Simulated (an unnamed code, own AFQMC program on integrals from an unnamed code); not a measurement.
# SiH4− (doublet): quantum Monte Carlo beside coupled cluster at distance Si1–H5 = 1.502 Å, 6-31++G**

How near does AFQMC come to the top of the ladder for SiH4− (doublet)?

Computed with the unnamed code, Gaussian basis, and an in-house AFQMC program on its integrals; all values are calculated. Level: 6-31++G**, frozen cores.

The runs, in order: PBE (unrestricted); r2SCAN (unrestricted); PBE0 (unrestricted); B3LYP (unrestricted); wB97M-V (unrestricted); B2PLYP (unrestricted); CCSD(T) on UHF; CCSDT(Q) on UHF; Phaseless AFQMC, CISD trial on UHF; Phaseless AFQMC, single-determinant trial on UHF; Free-projection AFQMC, CISD trial on UHF.

2 further runs of the same task are left out: 2 that didn't finish.

### Step 1. The geometry

The geometry derives from a PBE0/def2-TZVPD stationary point (not a proven minimum). One bond is set to the value named and the two fragments are kept rigid.

5 atoms, charge -1, spin multiplicity 2.

Atoms are counted from 1 here; the program's logs count them from 0.

Bond lengths: Si1–H2 1.502 Å, Si1–H3 1.502 Å, Si1–H4 1.502 Å, Si1–H5 1.502 Å. Angles: H2–Si1–H3 109.5°, H2–Si1–H4 109.5°, H2–Si1–H5 109.5°, H3–Si1–H4 109.5°, H3–Si1–H5 109.5°, H4–Si1–H5 109.5°.

### Step 2. PBE (unrestricted)

in.yaml reads:

```yaml
crystal:
  periodic: [false, false, false]
  atoms:
    - {symbol: Si, position_ang: [0.000000, 0.000000, 0.000000]}
    - {symbol: H, position_ang: [0.864673, 0.868123, 0.869455]}
    - {symbol: H, position_ang: [-0.869974, -0.866902, 0.865375]}
    - {symbol: H, position_ang: [-0.864856, 0.866715, -0.870676]}
    - {symbol: H, position_ang: [0.870158, -0.867936, -0.864154]}
basis:
  gaussian: {orbitals: "6-31++G**"}
total_charge: -1
magnetization: {spin_polarized: true, initial_magnetization: 1}
hamiltonian: {xc: {name: PBE}}
output: {orbitals: {seedname: orbitals}}
```

On the command line:

```sh
> dft run in.yaml --threads 1 --pin off --events-out ev --progress --plain --max-ram 1382MiB
```

Standard output:

```text
Functional definition: PBE
  name "PBE"
  cite "Perdew, Burke & Ernzerhof, Phys. Rev. Lett. 77, 3865 (1996) doi:10.1103/PhysRevLett.77.3865"
  parent pbe
  parameter kappa = 0.804
  parameter beta = 0.06672455060314922
  exchange = pbe_x(kappa = kappa, mu = beta*pi^2/3)
  correlation = pbe_c(beta = beta)
489 factors; their error is unknown
mean field evaluation 1: about -7936.1473 eV, gradient 8.1e0 eV
mean field evaluation 2: about -7936.4491 eV, gradient 5.3e0 eV
mean field evaluation 4: about -7936.6413 eV, gradient 5.0e-2 eV
mean field evaluation 8: about -7936.6216 eV, gradient 1.6e-3 eV
mean field evaluation 16: about -7935.8031 eV, gradient 1.4e0 eV
mean field evaluation 32: about -7935.8315 eV, gradient 1.9e-5 eV
mean field evaluation 64: about -7935.8023 eV, gradient 1.4e0 eV
a density is far from that of the atoms, so the factors are made again for it
439 factors; integrals over basis functions are off by at most 7.1e-4 eV
mean field -7936.62165336 eV, -291.6654661255 hartree, gradient 2.5e-5 eV, S^2 0.750277; 0 other end points of the search recorded, 0 dependent functions left out
reference -7936.62168954 eV, -291.6654674551 hartree; 10, 9 occupied and 37, 38 virtual orbitals, 439 factors
Total energy: -7936.62168954 eV, -291.6654674551 hartree
```

It took 7 s on 1 thread of Intel Xeon Platinum 8375C at 2.90GHz (Ice Lake), shared host.

From the report: ⟨S²⟩ of the determinant 0.750 (pure doublet: 0.75).

### Step 3. r2SCAN (unrestricted)

Edit in.yaml of step 2 so:

```diff
@@ -12,3 +12,2 @@
 magnetization: {spin_polarized: true, initial_magnetization: 1}
-hamiltonian: {xc: {name: PBE}}
-output: {orbitals: {seedname: orbitals}}
+hamiltonian: {xc: {name: r2SCAN}}
```

Same command.

Standard output, shortened:

```text
Functional definition: r2SCAN
  name "r2SCAN"
  cite "Furness, Kaplan, Ning, Perdew & Sun, J. Phys. Chem. Lett. 11, 8208 (2020) doi:10.1021/acs.jpclett.0c02405"
  cite "Furness, Kaplan, Ning, Perdew & Sun, J. Phys. Chem. Lett. 11, 9248 (2020) doi:10.1021/acs.jpclett.0c03077"
  parent r2scan
[...]
489 factors; their error is unknown
[...]
a density is far from that of the atoms, so the factors are made again for it
438 factors; integrals over basis functions are off by at most 7.1e-4 eV
[...]
mean field -7940.09219794 eV, -291.7930062864 hartree, gradient 2.5e-5 eV, S^2 0.750750; 0 other end points of the search recorded, 0 dependent functions left out
reference -7940.09222689 eV, -291.7930073502 hartree; 10, 9 occupied and 37, 38 virtual orbitals, 438 factors
Total energy: -7940.09222689 eV, -291.7930073502 hartree
```

Run time: 12 s. Hardware: 1 thread of Intel Xeon Platinum 8375C at 2.90GHz (Ice Lake), shared host.

From the report: ⟨S²⟩ of the determinant 0.751 (pure doublet: 0.75).

### Step 4. PBE0 (unrestricted)

Edit in.yaml of step 3 so:

```diff
@@ -12,2 +12,3 @@
 magnetization: {spin_polarized: true, initial_magnetization: 1}
-hamiltonian: {xc: {name: r2SCAN}}
+hamiltonian: {xc: {name: PBE0}}
+output: {orbitals: {seedname: orbitals}}
```

Same command.

Standard output, shortened:

```text
Functional definition: PBE0
  name "PBE0"
  cite "Adamo & Barone, J. Chem. Phys. 110, 6158 (1999) doi:10.1063/1.478522"
  cite "Perdew, Burke & Ernzerhof, Phys. Rev. Lett. 77, 3865 (1996) doi:10.1103/PhysRevLett.77.3865"
  parent pbe
[...]
417 factors; integrals over basis functions are off by at most 9.4e-4 eV
[...]
a density is far from that of the atoms, so the factors are made again for it
439 factors; integrals over basis functions are off by at most 7.1e-4 eV
mean field -7937.48228399 eV, -291.6970937179 hartree, gradient 2.0e-5 eV, S^2 0.750376; 0 other end points of the search recorded, 0 dependent functions left out
reference -7937.48231074 eV, -291.6970947008 hartree; 10, 9 occupied and 37, 38 virtual orbitals, 439 factors
Total energy: -7937.48231074 eV, -291.6970947008 hartree
```

It took 3.6 s on 1 thread of Intel Xeon Platinum 8375C at 2.90GHz (Ice Lake), shared host.

From the report: ⟨S²⟩ of the determinant 0.750 (pure doublet: 0.75).

### Step 5. B3LYP (unrestricted)

Edit in.yaml of step 4 so:

```diff
@@ -12,3 +12,2 @@
 magnetization: {spin_polarized: true, initial_magnetization: 1}
-hamiltonian: {xc: {name: PBE0}}
-output: {orbitals: {seedname: orbitals}}
+hamiltonian: {xc: {name: B3LYP}}
```

Launched as before.

Standard output, shortened:

```text
Functional definition: B3LYP
  name "B3LYP"
  cite "Stephens, Devlin, Chabalowski & Frisch, J. Phys. Chem. 98, 11623 (1994) doi:10.1021/j100096a001"
  cite "Becke, Phys. Rev. A 38, 3098 (1988) doi:10.1103/PhysRevA.38.3098"
  cite "Lee, Yang & Parr, Phys. Rev. B 37, 785 (1988) doi:10.1103/PhysRevB.37.785"
  cite "Vosko, Wilk & Nusair, Can. J. Phys. 58, 1200 (1980) doi:10.1139/p80-159"
[...]
417 factors; integrals over basis functions are off by at most 9.4e-4 eV
[...]
a density is far from that of the atoms, so the factors are made again for it
439 factors; integrals over basis functions are off by at most 7.1e-4 eV
mean field -7941.86496357 eV, -291.8581542219 hartree, gradient 1.6e-5 eV, S^2 0.750196; 0 other end points of the search recorded, 0 dependent functions left out
reference -7941.86515101 eV, -291.8581611101 hartree; 10, 9 occupied and 37, 38 virtual orbitals, 439 factors
Total energy: -7941.86515101 eV, -291.8581611101 hartree
```

Run time: 8.5 s. Hardware: 1 thread of Intel Xeon Platinum 8375C at 2.90GHz (Ice Lake), shared host.

From the report: ⟨S²⟩ of the determinant 0.750 (pure doublet: 0.75).

### Step 6. wB97M-V (unrestricted)

Edit in.yaml of step 5 so:

```diff
@@ -12,2 +12,3 @@
 magnetization: {spin_polarized: true, initial_magnetization: 1}
-hamiltonian: {xc: {name: B3LYP}}
+hamiltonian: {xc: {name: wB97M-V}}
+output: {orbitals: {seedname: orbitals}}
```

Same command.

Standard output, shortened:

```text
Functional definition: wB97M-V
  name "wB97M-V"
  cite "Mardirossian & Head-Gordon, J. Chem. Phys. 144, 214110 (2016) doi:10.1063/1.4952647"
  cite "Becke, J. Chem. Phys. 107, 8554 (1997) doi:10.1063/1.475007"
  cite "Vydrov & Van Voorhis, J. Chem. Phys. 133, 244103 (2010) doi:10.1063/1.3521275"
  # Of w^i u^j: cxij and so on, Table III.
[...]
  gx(w, u) = 1 - cx + cx01*u + cx10*w
  gss(w, u) = css00 + css04*u^4 + css10*w + css20*w^2 + css43*w^4*u^3
  gos(w, u) = cos00 + cos10*w + (cos20 + cos21*u)*w^2 + (cos60 + cos61*u)*w^6
[...]
      + integral(e_c_pw_mod_opposite_spin*gos(b97_w_opposite, b97_u_opposite)) + vv10(b, c)
417 factors; integrals over basis functions are off by at most 9.4e-4 eV
135 factors; integrals over basis functions are off by at most 2.0e-5 eV
[...]
a density is far from that of the atoms, so the factors are made again for it
438 factors; integrals over basis functions are off by at most 7.1e-4 eV
146 factors; integrals over basis functions are off by at most 1.5e-5 eV
[...]
mean field -7939.68126463 eV, -291.7779047659 hartree, gradient 2.6e-5 eV, S^2 0.750385; 0 other end points of the search recorded, 0 dependent functions left out
reference -7939.68129641 eV, -291.7779059337 hartree; 10, 9 occupied and 37, 38 virtual orbitals, 438 factors
Total energy: -7939.68129641 eV, -291.7779059337 hartree
```

Wall time 9 s (1 thread of Intel Xeon Platinum 8375C at 2.90GHz (Ice Lake), shared host).

From the report: ⟨S²⟩ of the determinant 0.750 (pure doublet: 0.75).

### Step 7. B2PLYP (unrestricted)

Edit in.yaml of step 6 so:

```diff
@@ -12,3 +12,3 @@
 magnetization: {spin_polarized: true, initial_magnetization: 1}
-hamiltonian: {xc: {name: wB97M-V}}
-output: {orbitals: {seedname: orbitals}}
+hamiltonian: {xc: {name: B2PLYP}}
+correlation: {electrons: outside_noble_gas}
```

Same command.

Standard output, shortened:

```text
Functional definition: B2PLYP
  name "B2PLYP"
  cite "Grimme, J. Chem. Phys. 124, 034108 (2006) doi:10.1063/1.2148954"
  cite "Becke, Phys. Rev. A 38, 3098 (1988) doi:10.1103/PhysRevA.38.3098"
  cite "Lee, Yang & Parr, Phys. Rev. B 37, 785 (1988) doi:10.1103/PhysRevB.37.785"
[...]
417 factors; integrals over basis functions are off by at most 9.4e-4 eV
[...]
a density is far from that of the atoms, so the factors are made again for it
438 factors; integrals over basis functions are off by at most 7.1e-4 eV
[...]
mean field -7936.03456076 eV, -291.6438908705 hartree, gradient 2.0e-6 eV, S^2 0.750422; 7 other end points of the search recorded, 0 dependent functions left out
5 core orbitals not correlated: weight in the atoms' cores, before any rotation towards them, 1.000 or more for the frozen orbitals, at most 0.000 for the correlated occupied ones
reference -7936.03467764 eV, -291.6438951658 hartree; 5, 4 occupied and 37, 38 virtual orbitals, 438 factors
second order -3.91883435 eV of doubles, -0.00000000 eV of singles
Total energy: -7937.09276292 eV, -291.6827790824 hartree
```

Wall time 10 s (1 thread of Intel Xeon Platinum 8375C at 2.90GHz (Ice Lake), shared host).

From the report: ⟨S²⟩ of the determinant 0.750 (pure doublet: 0.75).

### Step 8. CCSD(T) on UHF

Edit in.yaml of step 7 so:

```diff
@@ -12,3 +12,2 @@
 magnetization: {spin_polarized: true, initial_magnetization: 1}
-hamiltonian: {xc: {name: B2PLYP}}
-correlation: {electrons: outside_noble_gas}
+correlation: {method: ccsd_t, electrons: outside_noble_gas, hamiltonian_folder: ham}
```

Launched as before.

Standard output, shortened:

```text
Functional definition: HF
  name "HF"
  cite "Fock, Z. Phys. 61, 126 (1930) doi:10.1007/BF01340294"
  parent pbe
[...]
417 factors; integrals over basis functions are off by at most 9.4e-4 eV
[...]
a density is far from that of the atoms, so the factors are made again for it
430 factors; integrals over basis functions are off by at most 9.4e-4 eV
[...]
mean field -7923.37760120 eV, -291.1787561859 hartree, gradient 9.2e-6 eV, S^2 0.751170; 17 other end points of the search recorded, 0 dependent functions left out
determinant -7923.37760120 eV, -291.1787561859 hartree, with singles and doubles -7927.28237622 eV, -291.3222540211 hartree
determinant -7922.55373008 eV, -291.1484794805 hartree, with singles and doubles -7926.34154694 eV, -291.2876791827 hartree
determinant -7922.53873166 eV, -291.1479282988 hartree, with singles and doubles -7926.33967744 eV, -291.2876104798 hartree
determinant -7922.09772538 eV, -291.1317216171 hartree, with singles and doubles -7925.96719714 eV, -291.2739220813 hartree
determinant -7922.06533105 eV, -291.1305311475 hartree, with singles and doubles -7925.96057410 eV, -291.2736786893 hartree
5 core orbitals not correlated: weight in the atoms' cores, before any rotation towards them, 1.000 or more for the frozen orbitals, at most 0.000 for the correlated occupied ones
reference -7923.37760120 eV, -291.1787561859 hartree; 5, 4 occupied and 37, 38 virtual orbitals, 430 factors
second order -3.15235986 eV of doubles, -0.00000000 eV of singles
cycle   1  -3.90470913 eV  change    6.6e-5 eV  update   1.2e-4
[...]
cycle   4  -3.90467480 eV  change   -8.4e-7 eV  update   5.8e-6
perturbative correction -0.08172332 eV, -0.0030032767 hartree
Total energy: -7927.36399932 eV, -291.3252536148 hartree
```

It took 8 s on 1 thread of Intel Xeon Platinum 8375C at 2.90GHz (Ice Lake), shared host.

From the report: ⟨S²⟩ of the determinant 0.751 (pure doublet: 0.75); correlation -3.9864 eV; T1 0.014; largest double amplitude 0.03.

This run also writes the integrals to the folder ham.

(Part 1 of 2 ends here.)
